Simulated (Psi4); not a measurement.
**UB3LYP/cc-pVTZ run of NCO (SMILES [N]=C=O)**

Aim: the vertical doublet–quartet gap of NCO at UB3LYP/cc-pVTZ, from 2 runs. 

The calculation is run with Psi4 1.11.

7 further runs of the same task are left out: 7 that didn't finish. Runs told in other sessions of the task aren't counted.

**Experimental background.**

From NIST CCCBDB, for the gas: dipole moment 0.64 D.

How close the calculation comes is told below.

## 1. The structure to begin with

The species is NCO (3 atoms), meant as a doublet with charge 0. As SMILES, `[N]=C=O`. The shape is that of a PBE0-D4/def2-TZVP optimisation.

Bond lengths: N1–C2 1.222 Å, C2–O3 1.171 Å. Angles: N1–C2–O3 180.0°.

## 2. Energy and gradient at UB3LYP/cc-pVTZ

Input file job.in:

```
memory 1.6 GB

molecule system {
  0 2
  N      1.82963283     0.79954312     1.09452937
  C     -0.02607822    -0.01133836    -0.01568473
  O     -1.80355461    -0.78820477    -1.07903362
  units bohr
  symmetry c1
}

set basis cc-pVTZ
set reference uks
set puream true
set e_convergence 1e-09
set d_convergence 1e-08
set scf_type pk
set dft_radial_points 99
set dft_spherical_points 590
set maxiter 100

e, wfn = gradient('b3lyp', return_wfn=True)
oeprop(wfn, 'QUADRUPOLE', 'MULLIKEN_CHARGES', 'DIPOLE')
```

On the command line:

```console
$ psi4 -i job.in -o job.out -n 1
```

job.out:

```text
[...]
  Running in c1 symmetry.
[...]
  Nuclear repulsion =   52.268880537421687
[...]
  Multiplicity = 2
[...]
  Nalpha       = 11
  Nbeta        = 10
[...]
    Number of basis functions: 90
[...]
   @UKS iter   1:  -167.96358513148797   -4.27649e-01   5.79726e-03 DIIS/ADIIS
[...]
   @UKS iter  12:  -168.06721408793450   -6.93490e-12   6.63254e-09 DIIS
[...]
   @S^2 Observed:                7.619441600E-01
[...]
  @UKS Final Energy:  -168.06721408793450
   => Energetics <=
    Nuclear Repulsion Energy =             52.2688805374216869
    One-Electron Energy =                -331.3406722772684248
    Two-Electron Energy =                 127.8351422448020145
    DFT Exchange-Correlation Energy =     -16.8305645928897931
    Empirical Dispersion Energy =           0.0000000000000000
    VV10 Nonlocal Energy =                  0.0000000000000000
    Total Energy =                       -168.0672140879345307
  UHF NO Occupations:
  HONO-2 :    9  A 1.9995152
  HONO-1 :   10  A 1.9951159
[...]
  -Total Gradient:
     Atom            X                  Y                   Z
    ------   -----------------  -----------------  -----------------
       1       -0.000003331084     0.000001847026    -0.000850474200
       2        0.000006132201    -0.000003406296    -0.008719791067
       3       -0.000002799870     0.000001558595     0.009570859243
[...]
 Multipole Moments:
 ------------------------------------------------------------------------------------
     Multipole            Electronic (a.u.)      Nuclear  (a.u.)        Total (a.u.)
 ------------------------------------------------------------------------------------
 L = 1.  Multiply by 2.5417464519 to convert [e a0] to [Debye]
 Dipole X            :          0.0000369           -0.0000003            0.0000366
 Dipole Y            :         -0.0000197            0.0000002           -0.0000195
 Dipole Z            :         -0.2845762           -0.0091017           -0.2936779
 Magnitude           :                                                    0.2936779
 L = 2.  Multiply by 1.3450342976 to convert [e a0^2] to [Debye ang]
 Quadrupole XX       :        -11.0430268            0.0000001          -11.0430266
 Quadrupole XY       :         -0.3944971           -0.0000001           -0.3944972
[...]
  Mulliken Charges: (a.u.)
   Center  Symbol    Alpha    Beta     Spin     Total
       1     N     3.91682  3.20580  0.71102 -0.12262
       2     C     2.85230  2.91235 -0.06005  0.23534
       3     O     4.23088  3.88185  0.34903 -0.11273
   Total alpha = 11.00000, Total beta = 10.00000, Total charge = -0.00000
    Psi4 run time: 0:00:13.58
```

Wall time 15 s (1 thread of Intel Xeon 6975P-C (Granite Rapids), shared host); peak memory 0.76 GiB.

## 3. The quartet: a single-point energy at UB3LYP/cc-pVTZ

Input file calc.py:

```python
import psi4

psi4.set_memory('1600 MB')
psi4.set_num_threads(1)
psi4.core.set_output_file('cno.out', False)

molecule = psi4.geometry("""
0 4
N      1.82963283     0.79954312     1.09452937
C     -0.02607822    -0.01133836    -0.01568473
O     -1.80355461    -0.78820477    -1.07903362
units bohr
symmetry c1
""")

psi4.set_options({
    'basis': 'cc-pVTZ',
    'reference': 'uks',
    'puream': True,
    'e_convergence': 1e-09,
    'd_convergence': 1e-08,
    'scf_type': 'pk',
    'dft_radial_points': 99,
    'dft_spherical_points': 590,
    'maxiter': 100,
})

result, w = psi4.energy("B3LYP", return_wfn=True)
psi4.oeprop(w, "LOWDIN_CHARGES", "MULLIKEN_CHARGES", "MAYER_INDICES", title="B3LYP")
print(f'total energy {result:.8f} hartree = {result * 27.211386:.5f} eV')
```

On the command line:

```console
$ python calc.py
```

cno.out (excerpt; [...] marks lines left out):

```text
[...]
  Running in c1 symmetry.
[...]
  Nuclear repulsion =   52.268880537421687
[...]
  Multiplicity = 4
[...]
  Nalpha       = 12
  Nbeta        = 9
[...]
    Number of basis functions: 90
[...]
   @UKS iter   1:  -167.74709776248335   -2.11161e-01   4.74752e-03 ADIIS/DIIS
[...]
   @UKS iter  12:  -167.82385901321467   -6.22435e-12   7.98782e-09 DIIS
[...]
   @S^2 Observed:                3.768364823E+00
[...]
  @UKS Final Energy:  -167.82385901321467
   => Energetics <=
    Nuclear Repulsion Energy =             52.2688805374216869
    One-Electron Energy =                -331.1928484454962245
    Two-Electron Energy =                 127.9793640214667789
    DFT Exchange-Correlation Energy =     -16.8792551266069211
    Empirical Dispersion Energy =           0.0000000000000000
    VV10 Nonlocal Energy =                  0.0000000000000000
    Total Energy =                       -167.8238590132146726
  UHF NO Occupations:
  HONO-2 :   10  A 1.0000000
  HONO-1 :   11  A 1.0000000
[...]
 Multipole Moments:
 ------------------------------------------------------------------------------------
     Multipole            Electronic (a.u.)      Nuclear  (a.u.)        Total (a.u.)
 ------------------------------------------------------------------------------------
 L = 1.  Multiply by 2.5417464519 to convert [e a0] to [Debye]
 Dipole X            :         -0.0001993           -0.0000003           -0.0001997
 Dipole Y            :          0.0001086            0.0000002            0.0001088
 Dipole Z            :         -0.0256054           -0.0091017           -0.0347070
 Magnitude           :                                                    0.0347078
[...]
  Mulliken Charges: (a.u.)
   Center  Symbol    Alpha    Beta     Spin     Total
       1     N     4.28842  2.65636  1.63206  0.05521
       2     C     3.31530  2.70721  0.60809 -0.02251
       3     O     4.39628  3.63643  0.75985 -0.03270
   Total alpha = 12.00000, Total beta =  9.00000, Total charge = -0.00000
  Lowdin Charges: (a.u.)
   Center  Symbol    Alpha    Beta     Spin     Total
       1     N     4.12698  2.62388  1.50310  0.24915
       2     C     3.68940  2.91857  0.77083 -0.60797
       3     O     4.18362  3.45756  0.72606  0.35882
[...]
```

Standard output:

```text
total energy -167.82385901 hartree = -4566.71981 eV
```

Wall time 11 s (1 thread of Intel Xeon 6975P-C (Granite Rapids), shared host); peak memory 0.76 GiB.

## 4. Summary of results

Level: UB3LYP/cc-pVTZ.

| quantity | value |
| --- | --- |
| doublet: total energy | -168.06721 Eh |
| doublet: dipole moment | 0.75 D |
| doublet: HOMO energy (highest over α and β) | -8.79 eV |
| doublet: LUMO energy (lowest over α and β) | -6.17 eV |
| doublet: ⟨S²⟩ | 0.762 |
| doublet: largest force on an atom | 0.492 eV/Å |
| quartet: total energy | -167.82386 Eh |
| quartet: dipole moment | 0.09 D |
| quartet: HOMO energy (highest over α and β) | -2.06 eV |
| quartet: ⟨S²⟩ | 3.768 |
| vertical energy of the quartet above the doublet | 6.622 eV |

What this shows: At this shape the quartet lies 6.62 eV (639 kJ/mol) above the doublet. The largest force (doublet) is 0.49 eV/Å: the shape isn't a stationary point for this species at this level. Mulliken charges (doublet) run from -0.12 on N1 to +0.24 on C2. Experiment gives 0.64 D for the dipole moment (NIST CCCBDB), so the computed value is 0.11 D (17 %) too high.
